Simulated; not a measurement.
**LiH₂+ (singlet): inputs that go wrong at scale of all distances = 1.490**

3 inputs are run for LiH₂+ (singlet) as typed; the log has to tell whether the result can be used and what must change.

Computed with an electronic-structure code, Gaussian basis. Level: the settings change from run to run.

22 further runs of the same task are left out: 19 that didn't finish, 3 set aside as unsound or not needed. Runs told in other sessions of the task aren't counted.

## (1) What is computed

The geometry derives from a PBE0/def2-TZVP stationary point (not a proven minimum). All distances are scaled together.

3 atoms, charge 1, spin multiplicity 1.

Atoms are counted from 1 here; the program's logs count them from 0.

No contacts short enough for the rule that draws bonds.

## (2) Attempt 1

Input file in.yaml:

```yaml
crystal:
  periodic: [false, false, false]
  atoms:
    - {symbol: Li, position_ang: [0.000000, 0.000000, -0.655200]}
    - {symbol: H, position_ang: [0.000000, 0.561904, 2.255960]}
    - {symbol: H, position_ang: [0.000000, -0.561904, 2.255960]}
basis:
  gaussian: {orbitals: 6-31G, point_charges: [{charge: -0.50, position_ang: [4.726, -0.252, 0.112]}]}
total_charge: 1
correlation: {method: sc_nevpt2, electrons: all, active_space: {window: {electrons: 2, orbitals: 2}, states: [{multiplicity: 1, irrep: 12, weights: [1]}]}}
scf: {lower_state_search: full}
```

Started as:

```
dft run in.yaml --threads 1 --pin off --events-out ev --progress --plain --max-ram 2393MiB
```

The program printed:

```text
Functional definition: HF
  name "HF"
  cite "Fock, Z. Phys. 61, 126 (1930) doi:10.1007/BF01340294"
  parent pbe
  exchange = exact_x
  correlation = 0
273 factors; integrals over basis functions are off by at most 7.1e-8 eV
mean field evaluation 1: about -227.6353 eV, gradient 2.2e0 eV
mean field evaluation 2: about -227.6338 eV, gradient 2.3e0 eV
mean field evaluation 4: about -227.6655 eV, gradient 5.8e-2 eV
mean field evaluation 8: about -227.6655 eV, gradient 1.2e-6 eV
mean field -227.66552851 eV, -8.3665538553 hartree, gradient 1.7e-6 eV, S^2 0.000000; 0 other end points of the search recorded, 0 dependent functions left out
reference -227.66552851 eV, -8.3665538553 hartree; 2, 2 occupied and 11, 11 virtual orbitals, 273 factors
Error: the irrep 12 is not accepted for these orbitals, which take A, or 1 to 1
```

Wall time 0.09 s (1 thread of Intel Xeon at 2.60GHz, shared host).

What is wrong: The run stopped with an error. The symmetry label isn't among those of the (sub)group in which the program labels its orbitals. Fix: name an irrep that the log lists.

## (3) Attempt 2

Input file in.yaml:

```yaml
crystal:
  periodic: [false, false, false]
  atoms:
    - {symbol: Li, position_ang: [0.000000, 0.000000, -0.655200]}
    - {symbol: H, position_ang: [0.000000, 0.561904, 2.255960]}
    - {symbol: H, position_ang: [0.000000, -0.561904, 2.255960]}
basis:
  gaussian: {orbitals: cc-pVQZ}
total_charge: 1
correlation: {active_space: {window: {electrons: 2, orbitals: 2}, states: [{multiplicity: 1, weights: [1, 1]}], root: 2}}
scf: {lower_state_search: full}
```

Same command.

The program printed:

```text
Error: the active space averages no state 2, counted from zero
```

Wall time 0.03 s (1 thread of Intel Xeon at 2.60GHz, shared host).

What is wrong: The run was refused. The root asked for lies beyond the states averaged. To mend it, average more states or name a lower root.

## (4) Attempt 3

Input file in.yaml:

```yaml
crystal:
  periodic: [false, false, false]
  atoms:
    - {symbol: Li, position_ang: [0.000000, 0.000000, -0.655200]}
    - {symbol: H, position_ang: [0.000000, 0.561904, 2.255960]}
    - {symbol: H, position_ang: [0.000000, -0.561904, 2.255960]}
basis:
  gaussian: {orbitals: aug-cc-pVTZ}
total_charge: 1
magnetization: {spin_polarized: false}
correlation: {method: ccsdtq, electrons: all}
scf: {omitted_lower_state_checks: [cluster_reference]}
output: {forces: true}
```

The command is unchanged.

The program printed:

```text
Functional definition: HF
  name "HF"
  cite "Fock, Z. Phys. 61, 126 (1930) doi:10.1007/BF01340294"
  parent pbe
  exchange = exact_x
  correlation = 0
these checks for a lower state are left out or cut short: cluster_reference
1018 factors; integrals over basis functions are off by at most 1.5e-7 eV
mean field evaluation 1: about -226.4003 eV, gradient 3.3e0 eV
mean field evaluation 2: about -226.4002 eV, gradient 3.3e0 eV
mean field evaluation 4: about -226.4529 eV, gradient 8.9e-2 eV
mean field evaluation 8: about -226.4530 eV, gradient 5.7e-7 eV
mean field -226.45295308 eV, -8.3219925304 hartree, gradient 3.7e-7 eV, S^2 0.000000; 0 other end points of the search recorded, 0 dependent functions left out
reference -226.45295308 eV, -8.3219925304 hartree; 2, 2 occupied and 90, 90 virtual orbitals, 1018 factors
Error: with the densities for the forces the run needs 23.04 GiB of memory, and 2.33 GiB are given
refused for memory
```

Run time: 2 s. Hardware: 1 thread of Intel Xeon at 2.60GHz, shared host.

What is wrong: The run was refused for memory. The method is too large for the memory allowed. Fix: freeze cores, shrink the basis or take a lower level.

## (5) How the runs ended

```tsv
attempt	level	ended	cause	time
1	NEVPT2(2,2)/6-31G	stopped by an error	the symmetry label isn't among those of the (sub)group in which the program labels its orbitals	0.09 s
2	CASSCF(2,2)/cc-pVQZ	refused	the root asked for lies beyond the states averaged	0.03 s
3	CCSDTQ on RHF/aug-cc-pVTZ	out of memory	the method is too large for the memory allowed	2 s
```

1 stopped by an error, 1 refused, 1 out of memory.
